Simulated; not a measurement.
According to plane-wave PAW HSE06, YN in the rock salt structure (Fm-3m) relaxes to a = 4.882 Å. Y has 6 nearest neighbours from 2.44 Å (octahedral); N has 6 nearest neighbours from 2.44 Å (octahedral).

It is gapped at this level: 1.08 eV (indirect). The valence maximum lies at Γ and the conduction minimum at X (3 equivalent valleys).

The bulk modulus is 172 GPa. Bader charges are Y +1.99, N -1.99 e.

Measured, for comparison: a (Å) 4.877 [temperature not stated; as given in G. Soto, M.G. Moreno-Armenta, A. Reyes-Serrato, Computational Materials Science (2007), arXiv:cond-mat/0703568] against 4.882. The calculation is for a static lattice.

The HSE06 relaxation kept the symmetry of its start. No spin polarisation was allowed. The hybrid was solved on a coarse mesh, the path and, where they were found, the r²SCAN edge points; its band edges are the extreme levels among these. Scalar-relativistic: spin–orbit coupling is off unless named, which matters more the heavier the elements.

Potentials: the later of the program's two PAW sets.
